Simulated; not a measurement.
# SiO+ (quartet): PBE, BLYP, r2SCAN, B97M-V, PBE0, B3LYP, wB97M-V, B2PLYP over vertical gaps between states, def2-QZVPP

Aim: run SiO+ (quartet) with these functionals over vertical gaps between states, and hold them against the top wave-function level at the same points.

Computed with an electronic-structure code, Gaussian basis. Level: def2-QZVPP, all electrons in the functionals, frozen cores in the correlation of double hybrids and RPA.

To be run: PBE, BLYP, r2SCAN, B97M-V, PBE0, B3LYP, wB97M-V, B2PLYP, at charge 1, quartet; charge 1, doublet; charge 1, sextet.

## 1. What is computed

The geometry is a PBE0/def2-TZVP stationary point (not a proven minimum).

2 atoms, charge 1, spin multiplicity 4.

Atoms are counted from 1 here; the program's logs count them from 0.

Bond lengths: Si1–O2 1.714 Å.

No dispersion term is added; B97M-V, wB97M-V hold VV10 nonlocal correlation. B3LYP takes the VWN-RPA correlation.

The geometry shown and the zero of energy belong to the point charge 1, quartet. The yardstick, UCCSD(T), and other wave-function levels (R restricted, U unrestricted, valence and pair active spaces) come from earlier runs.

## 2. PBE, charge 1, quartet

Contents of in.yaml:

```yaml
crystal:
  periodic: [false, false, false]
  atoms:
    - {symbol: Si, position_ang: [0.000000, 0.000000, 0.000000]}
    - {symbol: O, position_ang: [0.000000, 0.000000, 1.713500]}
basis:
  gaussian: {orbitals: "def2-QZVPP.json"}
total_charge: 1
magnetization: {spin_polarized: true, initial_magnetization: 3}
hamiltonian: {xc: {name: PBE}}
output: {orbitals: {seedname: orbitals}}
```

Command:

```sh
$ dft run in.yaml --threads 2 --pin off --events-out ev --progress --plain --max-ram 24576MiB --backend cuda --devices 0, --max-vram 18GiB
```

Log:

```text
Functional definition: PBE
  name "PBE"
  cite "Perdew, Burke & Ernzerhof, Phys. Rev. Lett. 77, 3865 (1996) doi:10.1103/PhysRevLett.77.3865"
  parent pbe
  parameter kappa = 0.804
  parameter beta = 0.06672455060314922
  exchange = pbe_x(kappa = kappa, mu = beta*pi^2/3)
  correlation = pbe_c(beta = beta)
531 factors; their error is unknown
mean field evaluation 1: about -9888.9872 eV, gradient 6.4e1 eV
mean field evaluation 2: about -9742.3366 eV, gradient 1.4e2 eV
mean field evaluation 4: about -9896.5543 eV, gradient 3.4e1 eV
mean field evaluation 8: about -9904.7635 eV, gradient 2.9e-1 eV
mean field evaluation 16: about -9904.7611 eV, gradient 2.0e-5 eV
mean field evaluation 32: about -9900.6471 eV, gradient 2.0e1 eV
mean field evaluation 64: about -9902.9845 eV, gradient 2.4e0 eV
mean field -9904.76106335 eV, -363.9932553900 hartree, gradient 2.0e-5 eV, S^2 3.754931; 9 other end points of the search recorded, 0 dependent functions left out
reference -9904.76110232 eV, -363.9932568219 hartree; 12, 9 occupied and 115, 118 virtual orbitals, 531 factors
Total energy: -9904.76110232 eV, -363.9932568219 hartree
```

Wall time 12 s (1 × H100 (card shared with other runs) with 2 threads of AMD EPYC 7R13, shared host); peak host memory 0.78 GiB.

From the report: ⟨S²⟩ of the determinant 3.755 (pure quartet: 3.75).

## 3. PBE, charge 1, doublet

Edit in.yaml of step 2 so:

```diff
@@ -8,3 +8,3 @@
 total_charge: 1
-magnetization: {spin_polarized: true, initial_magnetization: 3}
+magnetization: {spin_polarized: true, initial_magnetization: 1}
 hamiltonian: {xc: {name: PBE}}
```

Launched as before.

Log:

```text
Functional definition: PBE
  name "PBE"
  cite "Perdew, Burke & Ernzerhof, Phys. Rev. Lett. 77, 3865 (1996) doi:10.1103/PhysRevLett.77.3865"
  parent pbe
  parameter kappa = 0.804
  parameter beta = 0.06672455060314922
  exchange = pbe_x(kappa = kappa, mu = beta*pi^2/3)
  correlation = pbe_c(beta = beta)
531 factors; their error is unknown
mean field evaluation 1: about -9868.2574 eV, gradient 1.0e2 eV
mean field evaluation 2: about -9586.7002 eV, gradient 1.7e2 eV
mean field evaluation 4: about -9897.8682 eV, gradient 4.6e1 eV
mean field evaluation 8: about -9908.3662 eV, gradient 1.2e-1 eV
mean field evaluation 16: about -9908.3634 eV, gradient 2.5e-4 eV
mean field evaluation 32: about -9908.3759 eV, gradient 1.1e-5 eV
mean field evaluation 64: about -9907.3268 eV, gradient 1.4e1 eV
mean field evaluation 96: about -9908.0051 eV, gradient 9.5e0 eV
mean field -9908.37585820 eV, -364.1260966504 hartree, gradient 6.8e-6 eV, S^2 0.764908; 9 other end points of the search recorded, 0 dependent functions left out
reference -9908.37588849 eV, -364.1260977635 hartree; 11, 10 occupied and 116, 117 virtual orbitals, 531 factors
Total energy: -9908.37588849 eV, -364.1260977635 hartree
```

Wall time 20 s (1 × H100 (card shared with other runs) with 2 threads of AMD EPYC 7R13, shared host); peak host memory 0.79 GiB.

From the report: ⟨S²⟩ of the determinant 0.765 (pure doublet: 0.75).

From charge 1, quartet: -83.4 kcal/mol.

## 4. PBE, charge 1, sextet

Edit in.yaml of step 3 so:

```diff
@@ -8,3 +8,3 @@
 total_charge: 1
-magnetization: {spin_polarized: true, initial_magnetization: 1}
+magnetization: {spin_polarized: true, initial_magnetization: 5}
 hamiltonian: {xc: {name: PBE}}
```

Launched as before.

Log:

```text
Functional definition: PBE
  name "PBE"
  cite "Perdew, Burke & Ernzerhof, Phys. Rev. Lett. 77, 3865 (1996) doi:10.1103/PhysRevLett.77.3865"
  parent pbe
  parameter kappa = 0.804
  parameter beta = 0.06672455060314922
  exchange = pbe_x(kappa = kappa, mu = beta*pi^2/3)
  correlation = pbe_c(beta = beta)
531 factors; their error is unknown
mean field evaluation 1: about -9895.9072 eV, gradient 3.2e1 eV
mean field evaluation 2: about -9888.4757 eV, gradient 4.9e1 eV
mean field evaluation 4: about -9899.4267 eV, gradient 1.7e0 eV
mean field evaluation 8: about -9899.4299 eV, gradient 1.2e-2 eV
mean field -9899.42989259 eV, -363.7973384782 hartree, gradient 1.4e-5 eV, S^2 8.753027; 0 other end points of the search recorded, 0 dependent functions left out
reference -9899.42993468 eV, -363.7973400249 hartree; 13, 8 occupied and 114, 119 virtual orbitals, 531 factors
Total energy: -9899.42993468 eV, -363.7973400249 hartree
```

Run time: 6 s. Hardware: 1 × H100 (card shared with other runs) with 2 threads of AMD EPYC 7R13, shared host; peak host memory 0.76 GiB.

From the report: ⟨S²⟩ of the determinant 8.753 (pure sextet: 8.75).

From charge 1, quartet: +122.9 kcal/mol.

## 5. BLYP, charge 1, quartet

Edit in.yaml of step 4 so:

```diff
@@ -8,4 +8,3 @@
 total_charge: 1
-magnetization: {spin_polarized: true, initial_magnetization: 5}
-hamiltonian: {xc: {name: PBE}}
-output: {orbitals: {seedname: orbitals}}
+magnetization: {spin_polarized: true, initial_magnetization: 3}
+hamiltonian: {xc: {name: BLYP}}
```

The command is unchanged.

Log, shortened:

```text
Functional definition: BLYP
  name "BLYP"
  cite "Becke, Phys. Rev. A 38, 3098 (1988) doi:10.1103/PhysRevA.38.3098"
  cite "Lee, Yang & Parr, Phys. Rev. B 37, 785 (1988) doi:10.1103/PhysRevB.37.785"
[...]
531 factors; their error is unknown
[...]
mean field -9910.99750765 eV, -364.2224404909 hartree, gradient 2.5e-5 eV, S^2 3.755221; 9 other end points of the search recorded, 0 dependent functions left out
reference -9910.99775447 eV, -364.2224495612 hartree; 12, 9 occupied and 115, 118 virtual orbitals, 531 factors
Total energy: -9910.99775447 eV, -364.2224495612 hartree
```

Wall time 9.5 s (1 × H100 (card shared with other runs) with 2 threads of AMD EPYC 7R13, shared host); peak host memory 0.77 GiB.

From the report: ⟨S²⟩ of the determinant 3.755 (pure quartet: 3.75).

## 6. BLYP, charge 1, doublet

Edit in.yaml of step 5 so:

```diff
@@ -8,3 +8,3 @@
 total_charge: 1
-magnetization: {spin_polarized: true, initial_magnetization: 3}
+magnetization: {spin_polarized: true, initial_magnetization: 1}
 hamiltonian: {xc: {name: BLYP}}
```

Launched as before.

Log, shortened:

```text
Functional definition: BLYP
  name "BLYP"
  cite "Becke, Phys. Rev. A 38, 3098 (1988) doi:10.1103/PhysRevA.38.3098"
  cite "Lee, Yang & Parr, Phys. Rev. B 37, 785 (1988) doi:10.1103/PhysRevB.37.785"
[...]
531 factors; their error is unknown
[...]
mean field -9914.80338001 eV, -364.3623037202 hartree, gradient 8.9e-6 eV, S^2 0.761612; 9 other end points of the search recorded, 0 dependent functions left out
reference -9914.80361734 eV, -364.3623124421 hartree; 11, 10 occupied and 116, 117 virtual orbitals, 531 factors
Total energy: -9914.80361734 eV, -364.3623124421 hartree
```

Run time: 18 s. Hardware: 1 × H100 (card shared with other runs) with 2 threads of AMD EPYC 7R13, shared host; peak host memory 0.78 GiB.

From the report: ⟨S²⟩ of the determinant 0.762 (pure doublet: 0.75).

From charge 1, quartet: -87.8 kcal/mol.

## 7. BLYP, charge 1, sextet

Edit in.yaml of step 6 so:

```diff
@@ -8,3 +8,3 @@
 total_charge: 1
-magnetization: {spin_polarized: true, initial_magnetization: 1}
+magnetization: {spin_polarized: true, initial_magnetization: 5}
 hamiltonian: {xc: {name: BLYP}}
```

Same command.

Log:

```text
Functional definition: BLYP
  name "BLYP"
  cite "Becke, Phys. Rev. A 38, 3098 (1988) doi:10.1103/PhysRevA.38.3098"
  cite "Lee, Yang & Parr, Phys. Rev. B 37, 785 (1988) doi:10.1103/PhysRevB.37.785"
  parameter beta = 0.0042
  parameter a = 0.04918
  parameter b = 0.132
  parameter c = 0.2533
  parameter d = 0.349
  exchange = b88_x(beta = beta)
  correlation = lyp_c(a = a, b = b, c = c, d = d)
531 factors; their error is unknown
mean field evaluation 1: about -9901.6344 eV, gradient 3.4e1 eV
mean field evaluation 2: about -9893.0368 eV, gradient 5.2e1 eV
mean field evaluation 4: about -9905.3521 eV, gradient 1.9e0 eV
mean field evaluation 8: about -9905.3567 eV, gradient 1.4e-2 eV
mean field -9905.35667767 eV, -364.0151438124 hartree, gradient 1.3e-5 eV, S^2 8.753108; 0 other end points of the search recorded, 0 dependent functions left out
reference -9905.35692620 eV, -364.0151529457 hartree; 13, 8 occupied and 114, 119 virtual orbitals, 531 factors
Total energy: -9905.35692620 eV, -364.0151529457 hartree
```

Wall time 10 s (1 × H100 (card shared with other runs) with 2 threads of AMD EPYC 7R13, shared host); peak host memory 0.77 GiB.

From the report: ⟨S²⟩ of the determinant 8.753 (pure sextet: 8.75).

From charge 1, quartet: +130.1 kcal/mol.

## 8. r2SCAN, charge 1, quartet

Edit in.yaml of step 7 so:

```diff
@@ -8,3 +8,3 @@
 total_charge: 1
-magnetization: {spin_polarized: true, initial_magnetization: 5}
-hamiltonian: {xc: {name: BLYP}}
+magnetization: {spin_polarized: true, initial_magnetization: 3}
+hamiltonian: {xc: {name: r2SCAN}}
```

Same command.

Log, shortened:

```text
Functional definition: r2SCAN
  name "r2SCAN"
  cite "Furness, Kaplan, Ning, Perdew & Sun, J. Phys. Chem. Lett. 11, 8208 (2020) doi:10.1021/acs.jpclett.0c02405"
  cite "Furness, Kaplan, Ning, Perdew & Sun, J. Phys. Chem. Lett. 11, 9248 (2020) doi:10.1021/acs.jpclett.0c03077"
  parent r2scan
[...]
531 factors; their error is unknown
[...]
mean field -9909.20655109 eV, -364.1566240511 hartree, gradient 2.6e-5 eV, S^2 3.761222; 7 other end points of the search recorded, 0 dependent functions left out
reference -9909.20656491 eV, -364.1566245590 hartree; 12, 9 occupied and 115, 118 virtual orbitals, 531 factors
Total energy: -9909.20656491 eV, -364.1566245590 hartree
```

It took 20 s on 1 × H100 (card shared with other runs) with 2 threads of AMD EPYC 7R13, shared host; peak host memory 0.78 GiB.

From the report: ⟨S²⟩ of the determinant 3.761 (pure quartet: 3.75).

## 9. r2SCAN, charge 1, doublet

Edit in.yaml of step 8 so:

```diff
@@ -8,3 +8,3 @@
 total_charge: 1
-magnetization: {spin_polarized: true, initial_magnetization: 3}
+magnetization: {spin_polarized: true, initial_magnetization: 1}
 hamiltonian: {xc: {name: r2SCAN}}
```

The command is unchanged.

Log, shortened:

```text
Functional definition: r2SCAN
  name "r2SCAN"
  cite "Furness, Kaplan, Ning, Perdew & Sun, J. Phys. Chem. Lett. 11, 8208 (2020) doi:10.1021/acs.jpclett.0c02405"
  cite "Furness, Kaplan, Ning, Perdew & Sun, J. Phys. Chem. Lett. 11, 9248 (2020) doi:10.1021/acs.jpclett.0c03077"
  parent r2scan
[...]
531 factors; their error is unknown
[...]
mean field -9912.57364725 eV, -364.2803625526 hartree, gradient 2.5e-6 eV, S^2 0.757227; 7 other end points of the search recorded, 0 dependent functions left out
reference -9912.57365768 eV, -364.2803629359 hartree; 11, 10 occupied and 116, 117 virtual orbitals, 531 factors
Total energy: -9912.57365768 eV, -364.2803629359 hartree
```

Wall time 23 s (1 × H100 (card shared with other runs) with 2 threads of AMD EPYC 7R13, shared host); peak host memory 0.79 GiB.

From the report: ⟨S²⟩ of the determinant 0.757 (pure doublet: 0.75).

From charge 1, quartet: -77.6 kcal/mol.

## 10. r2SCAN, charge 1, sextet

Edit in.yaml of step 9 so:

```diff
@@ -8,3 +8,3 @@
 total_charge: 1
-magnetization: {spin_polarized: true, initial_magnetization: 1}
+magnetization: {spin_polarized: true, initial_magnetization: 5}
 hamiltonian: {xc: {name: r2SCAN}}
```

Same command.

Log:

```text
Functional definition: r2SCAN
  name "r2SCAN"
  cite "Furness, Kaplan, Ning, Perdew & Sun, J. Phys. Chem. Lett. 11, 8208 (2020) doi:10.1021/acs.jpclett.0c02405"
  cite "Furness, Kaplan, Ning, Perdew & Sun, J. Phys. Chem. Lett. 11, 9248 (2020) doi:10.1021/acs.jpclett.0c03077"
  parent r2scan
  parameter k0 = 0.174
  parameter k1 = 0.065
  parameter a1 = 4.9479
  exchange = r2scan_x(k0 = k0, k1 = k1, a1 = a1)
  correlation = r2scan_c
531 factors; their error is unknown
mean field evaluation 1: about -9901.5981 eV, gradient 2.9e1 eV
mean field evaluation 2: about -9900.1291 eV, gradient 3.2e1 eV
mean field evaluation 4: about -9904.3610 eV, gradient 1.0e0 eV
mean field evaluation 8: about -9904.3626 eV, gradient 6.3e-2 eV
mean field -9904.36265530 eV, -363.9786141642 hartree, gradient 8.9e-5 eV, S^2 8.756148; 0 other end points of the search recorded, 0 dependent functions left out
reference -9904.36267130 eV, -363.9786147522 hartree; 13, 8 occupied and 114, 119 virtual orbitals, 531 factors
Total energy: -9904.36267130 eV, -363.9786147522 hartree
```

It took 9.5 s on 1 × H100 (card shared with other runs) with 2 threads of AMD EPYC 7R13, shared host; peak host memory 0.78 GiB.

From the report: ⟨S²⟩ of the determinant 8.756 (pure sextet: 8.75).

From charge 1, quartet: +111.7 kcal/mol.

## 11. B97M-V, charge 1, quartet

Edit in.yaml of step 10 so:

```diff
@@ -8,3 +8,3 @@
 total_charge: 1
-magnetization: {spin_polarized: true, initial_magnetization: 5}
-hamiltonian: {xc: {name: r2SCAN}}
+magnetization: {spin_polarized: true, initial_magnetization: 3}
+hamiltonian: {xc: {name: B97M-V}}
```

Launched as before.

Log, shortened:

```text
Functional definition: B97M-V
  name "B97M-V"
  cite "Mardirossian & Head-Gordon, J. Chem. Phys. 142, 074111 (2015) doi:10.1063/1.4907719"
  cite "Becke, J. Chem. Phys. 107, 8554 (1997) doi:10.1063/1.475007"
  cite "Vydrov & Van Voorhis, J. Chem. Phys. 133, 244103 (2010) doi:10.1063/1.3521275"
  # Of w^i u^j: cxij and so on, Table III.
[...]
  gx(w, u) = cx00 + cx01*u + cx02*u^2 + (cx10 + cx11*u)*w
  gss(w, u) = css00 + css02*u^2 + css10*w + (css32*w^3 + css42*w^4)*u^2
  gos(w, u) = cos00 + cos01*u + cos03*u^3 + cos10*w + cos32*w^3*u^2
[...]
      + integral(e_c_pw_mod_opposite_spin*gos(b97_w_opposite, b97_u_opposite)) + vv10(b, c)
531 factors; their error is unknown
[...]
mean field -9908.01159497 eV, -364.1127102237 hartree, gradient 5.6e-6 eV, S^2 3.757849; 9 other end points of the search recorded, 0 dependent functions left out
reference -9908.01165030 eV, -364.1127122570 hartree; 12, 9 occupied and 115, 118 virtual orbitals, 531 factors
Total energy: -9908.01165030 eV, -364.1127122570 hartree
```

Wall time 34 s (1 × H100 (card shared with other runs) with 2 threads of AMD EPYC 7R13, shared host); peak host memory 0.81 GiB.

From the report: ⟨S²⟩ of the determinant 3.758 (pure quartet: 3.75).

## 12. B97M-V, charge 1, doublet

Edit in.yaml of step 11 so:

```diff
@@ -8,3 +8,3 @@
 total_charge: 1
-magnetization: {spin_polarized: true, initial_magnetization: 3}
+magnetization: {spin_polarized: true, initial_magnetization: 1}
 hamiltonian: {xc: {name: B97M-V}}
```

Launched as before.

Log, shortened:

```text
Functional definition: B97M-V
  name "B97M-V"
  cite "Mardirossian & Head-Gordon, J. Chem. Phys. 142, 074111 (2015) doi:10.1063/1.4907719"
  cite "Becke, J. Chem. Phys. 107, 8554 (1997) doi:10.1063/1.475007"
  cite "Vydrov & Van Voorhis, J. Chem. Phys. 133, 244103 (2010) doi:10.1063/1.3521275"
  # Of w^i u^j: cxij and so on, Table III.
[...]
  gx(w, u) = cx00 + cx01*u + cx02*u^2 + (cx10 + cx11*u)*w
  gss(w, u) = css00 + css02*u^2 + css10*w + (css32*w^3 + css42*w^4)*u^2
  gos(w, u) = cos00 + cos01*u + cos03*u^3 + cos10*w + cos32*w^3*u^2
[...]
      + integral(e_c_pw_mod_opposite_spin*gos(b97_w_opposite, b97_u_opposite)) + vv10(b, c)
531 factors; their error is unknown
[...]
mean field -9911.75479762 eV, -364.2502703839 hartree, gradient 2.2e-6 eV, S^2 0.757061; 5 other end points of the search recorded, 0 dependent functions left out
reference -9911.75484069 eV, -364.2502719665 hartree; 11, 10 occupied and 116, 117 virtual orbitals, 531 factors
Total energy: -9911.75484069 eV, -364.2502719665 hartree
```

It took 23 s on 1 × H100 (card shared with other runs) with 2 threads of AMD EPYC 7R13, shared host; peak host memory 0.81 GiB.

From the report: ⟨S²⟩ of the determinant 0.757 (pure doublet: 0.75).

From charge 1, quartet: -86.3 kcal/mol.

## 13. B97M-V, charge 1, sextet

Edit in.yaml of step 12 so:

```diff
@@ -8,3 +8,3 @@
 total_charge: 1
-magnetization: {spin_polarized: true, initial_magnetization: 1}
+magnetization: {spin_polarized: true, initial_magnetization: 5}
 hamiltonian: {xc: {name: B97M-V}}
```

Launched as before.

Log, shortened:

```text
Functional definition: B97M-V
  name "B97M-V"
  cite "Mardirossian & Head-Gordon, J. Chem. Phys. 142, 074111 (2015) doi:10.1063/1.4907719"
  cite "Becke, J. Chem. Phys. 107, 8554 (1997) doi:10.1063/1.475007"
  cite "Vydrov & Van Voorhis, J. Chem. Phys. 133, 244103 (2010) doi:10.1063/1.3521275"
  # Of w^i u^j: cxij and so on, Table III.
[...]
  gx(w, u) = cx00 + cx01*u + cx02*u^2 + (cx10 + cx11*u)*w
  gss(w, u) = css00 + css02*u^2 + css10*w + (css32*w^3 + css42*w^4)*u^2
  gos(w, u) = cos00 + cos01*u + cos03*u^3 + cos10*w + cos32*w^3*u^2
[...]
      + integral(e_c_pw_mod_opposite_spin*gos(b97_w_opposite, b97_u_opposite)) + vv10(b, c)
531 factors; their error is unknown
[...]
mean field -9902.82316441 eV, -363.9220389175 hartree, gradient 3.2e-5 eV, S^2 8.755665; 0 other end points of the search recorded, 0 dependent functions left out
reference -9902.82322281 eV, -363.9220410638 hartree; 13, 8 occupied and 114, 119 virtual orbitals, 531 factors
Total energy: -9902.82322281 eV, -363.9220410638 hartree
```

Wall time 9.5 s (1 × H100 (card shared with other runs) with 2 threads of AMD EPYC 7R13, shared host); peak host memory 0.81 GiB.

From the report: ⟨S²⟩ of the determinant 8.756 (pure sextet: 8.75).

From charge 1, quartet: +119.6 kcal/mol.

## 14. PBE0, charge 1, quartet

Edit in.yaml of step 13 so:

```diff
@@ -8,3 +8,4 @@
 total_charge: 1
-magnetization: {spin_polarized: true, initial_magnetization: 5}
-hamiltonian: {xc: {name: B97M-V}}
+magnetization: {spin_polarized: true, initial_magnetization: 3}
+hamiltonian: {xc: {name: PBE0}}
+output: {orbitals: {seedname: orbitals}}
```

Launched as before.

Log:

```text
Functional definition: PBE0
  name "PBE0"
  cite "Adamo & Barone, J. Chem. Phys. 110, 6158 (1999) doi:10.1063/1.478522"
  cite "Perdew, Burke & Ernzerhof, Phys. Rev. Lett. 77, 3865 (1996) doi:10.1103/PhysRevLett.77.3865"
  parent pbe
  parameter a = 0.25
  parameter kappa = 0.804
  parameter beta = 0.06672455060314922
  exchange = (1 - a)*pbe_x(kappa = kappa, mu = beta*pi^2/3) + a*exact_x
  correlation = pbe_c(beta = beta)
551 factors; their error is unknown
mean field evaluation 1: about -9893.6517 eV, gradient 5.5e1 eV
mean field evaluation 2: about -9802.4863 eV, gradient 1.2e2 eV
mean field evaluation 4: about -9905.2288 eV, gradient 4.5e0 eV
mean field evaluation 8: about -9905.3259 eV, gradient 1.2e-1 eV
mean field evaluation 16: about -9905.3260 eV, gradient 5.6e-5 eV
mean field -9905.32598631 eV, -364.0140159257 hartree, gradient 1.4e-5 eV, S^2 3.759514; 2 other end points of the search recorded, 0 dependent functions left out
reference -9905.32601546 eV, -364.0140169971 hartree; 12, 9 occupied and 115, 118 virtual orbitals, 551 factors
Total energy: -9905.32601546 eV, -364.0140169971 hartree
```

It took 7.5 s on 1 × H100 (card shared with other runs) with 2 threads of AMD EPYC 7R13, shared host; peak host memory 0.79 GiB.

From the report: ⟨S²⟩ of the determinant 3.760 (pure quartet: 3.75).

## 15. PBE0, charge 1, doublet

Edit in.yaml of step 14 so:

```diff
@@ -8,3 +8,3 @@
 total_charge: 1
-magnetization: {spin_polarized: true, initial_magnetization: 3}
+magnetization: {spin_polarized: true, initial_magnetization: 1}
 hamiltonian: {xc: {name: PBE0}}
```

The command is unchanged.

Log:

```text
Functional definition: PBE0
  name "PBE0"
  cite "Adamo & Barone, J. Chem. Phys. 110, 6158 (1999) doi:10.1063/1.478522"
  cite "Perdew, Burke & Ernzerhof, Phys. Rev. Lett. 77, 3865 (1996) doi:10.1103/PhysRevLett.77.3865"
  parent pbe
  parameter a = 0.25
  parameter kappa = 0.804
  parameter beta = 0.06672455060314922
  exchange = (1 - a)*pbe_x(kappa = kappa, mu = beta*pi^2/3) + a*exact_x
  correlation = pbe_c(beta = beta)
551 factors; their error is unknown
mean field evaluation 1: about -9875.5401 eV, gradient 8.9e1 eV
mean field evaluation 2: about -9642.9048 eV, gradient 1.6e2 eV
mean field evaluation 4: about -9906.1549 eV, gradient 2.3e1 eV
mean field evaluation 8: about -9908.4455 eV, gradient 3.6e-1 eV
mean field evaluation 16: about -9908.4581 eV, gradient 7.7e-4 eV
mean field evaluation 32: about -9908.8739 eV, gradient 3.1e-2 eV
mean field -9908.87351445 eV, -364.1443851802 hartree, gradient 2.3e-6 eV, S^2 0.755200; 4 other end points of the search recorded, 0 dependent functions left out
reference -9908.87353612 eV, -364.1443859765 hartree; 11, 10 occupied and 116, 117 virtual orbitals, 551 factors
Total energy: -9908.87353612 eV, -364.1443859765 hartree
```

Run time: 20 s. Hardware: 1 × H100 (card shared with other runs) with 2 threads of AMD EPYC 7R13, shared host; peak host memory 0.8 GiB.

From the report: ⟨S²⟩ of the determinant 0.755 (pure doublet: 0.75).

From charge 1, quartet: -81.8 kcal/mol.

(Continued in part 2 of 2.)
